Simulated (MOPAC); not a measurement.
Job for MOPAC: PM3 on NH3 (SMILES N).

```
PM3 1SCF PRECISE CHARGE=0 THREADS=1
H3N

N     -0.03034345 1     0.07698428 1     0.60922851 1
H     -0.51995666 1    -0.75468028 1     0.29908219 1
H     -0.46507338 1     0.88208142 1     0.17286457 1
H      0.92844309 1     0.01983771 1     0.28511500 1
```

Program output:

```
*******************************************************************************
 **                                                                           **
 **                              MOPAC v23.2.5                                **
 **                                                                           **
 *******************************************************************************
 ** MOPAC's Digital Object Identifier: https://doi.org/10.5281/zenodo.6511958 **
 **                                                                           **
 ** Please cite the open-source release paper for use of this MOPAC version:  **
 ** J. E. Moussa and J. J. P. Stewart (2026)                                  **
 ** MOPAC: An open-source semiempirical molecular orbital program             **
 ** J. Open Source Softw., 11(119), 8025, https://doi.org/10.21105/joss.08025 **
 *******************************************************************************

                              PM3 CALCULATION RESULTS

 *******************************************************************************
 *  PM3        - The PM3 Hamiltonian to be used
 *
 *
 *
 *                 CHARGE ON SYSTEM = 0
 *
 *
 *
 *  PRECISE    - TIGHTER CRITERIA TO BE USED
 *  1SCF       - DO 1 SCF AND THEN STOP
 *  THREADS=1  - MULTI-THREADING NOT USED
 *  T=         - A TIME OF 172800.0 SECONDS REQUESTED
 *  DUMP=N     - RESTART FILE WRITTEN EVERY 7200.0 SECONDS REQUESTED
 *******************************************************************************
PM3 1SCF PRECISE CHARGE=0 THREADS=1
 H3N

   ATOM   CHEMICAL          X               Y               Z
  NUMBER   SYMBOL      (ANGSTROMS)     (ANGSTROMS)     (ANGSTROMS)

     1       N         -0.03034345  *   0.07698428  *   0.60922851  *
     2       H         -0.51995666  *  -0.75468028  *   0.29908219  *
     3       H         -0.46507338  *   0.88208142  *   0.17286457  *
     4       H          0.92844309  *   0.01983771  *   0.28511500  *



          CARTESIAN COORDINATES

    NO.       ATOM           X           Y           Z

     1         N         -0.0303      0.0770      0.6092
     2         H         -0.5200     -0.7547      0.2991
     3         H         -0.4651      0.8821      0.1729
     4         H          0.9284      0.0198      0.2851

  H: (PM3): J. J. P. STEWART, J. COMP. CHEM. 10, 209 (1989).
  N: (PM3): J. J. P. STEWART, J. COMP. CHEM. 10, 209 (1989).

           Empirical Formula: H3 N  =     4 atoms



      MOLECULAR POINT GROUP   :   C3v


      RHF CALCULATION, NO. OF DOUBLY OCCUPIED LEVELS = 4


 -------------------------------------------------------------------------------
 PM3 1SCF PRECISE CHARGE=0 THREADS=1
 H3N



     1SCF WAS SPECIFIED, SO BFGS WAS NOT USED
     SCF FIELD WAS ACHIEVED


                              PM3 CALCULATION
                                                       MOPAC v23.2.5 Linux




          FINAL HEAT OF FORMATION =         -2.72754 KCAL/MOL =     -11.41202 KJ/MOL


          COSMO AREA              =         47.78 SQUARE ANGSTROMS
          COSMO VOLUME            =         30.07 CUBIC ANGSTROMS

          IONIZATION POTENTIAL    =          9.701938 EV
          HOMO LUMO ENERGIES (EV) =         -9.702  3.231
          NO. OF FILLED LEVELS    =          4
          MOLECULAR WEIGHT        =         17.0304         POINT GROUP:  C3v

          MOLECULAR DIMENSIONS (Angstroms)

            Atom       Atom       Distance
            H     4    H     3     1.64254
            H     3    H     2     1.42248
            H     2    N     1     0.35815


          SCF CALCULATIONS        =          1





   ATOM   CHEMICAL          X               Y               Z
  NUMBER   SYMBOL      (ANGSTROMS)     (ANGSTROMS)     (ANGSTROMS)

     1       N         -0.03034345  *   0.07698428  *   0.60922851  *
     2       H         -0.51995666  *  -0.75468028  *   0.29908219  *
     3       H         -0.46507338  *   0.88208142  *   0.17286457  *
     4       H          0.92844309  *   0.01983771  *   0.28511500  *

                             CARTESIAN COORDINATES

   1    N       -0.030343450     0.076984280     0.609228510
   2    H       -0.519956660    -0.754680280     0.299082190
   3    H       -0.465073380     0.882081420     0.172864570
   4    H        0.928443090     0.019837710     0.285115000


           Empirical Formula: H3 N  =     4 atoms



      MOLECULAR POINT GROUP   :   C3v


                  EIGENVALUES
 -28.54927 -15.03208 -15.03207  -9.70194   3.23080   5.26372   5.26373


              NET ATOMIC CHARGES AND DIPOLE CONTRIBUTIONS

  ATOM NO.   TYPE          CHARGE      No. of ELECS.   s-Pop       p-Pop
    1          N          -0.002322        5.0023     1.42613     3.57619
    2          H           0.000774        0.9992     0.99923
    3          H           0.000774        0.9992     0.99923
    4          H           0.000774        0.9992     0.99923
 DIPOLE           X         Y         Z       TOTAL
 POINT-CHG.     0.000    -0.000    -0.004     0.004
 HYBRID         0.050    -0.121    -1.547     1.553
 SUM            0.050    -0.121    -1.551     1.557


          ATOMIC ORBITAL ELECTRON POPULATIONS

     Atom    s        px        py        pz
    1  N   1.42613   0.97674   0.98001   1.61944
    2  H   0.99923
    3  H   0.99923
    4  H   0.99923

 **********************
 *                    *
 * JOB ENDED NORMALLY *
 *                    *
 **********************




 == MOPAC DONE ==
```

The run finished.

Cost: roughly 0.020 core-seconds.
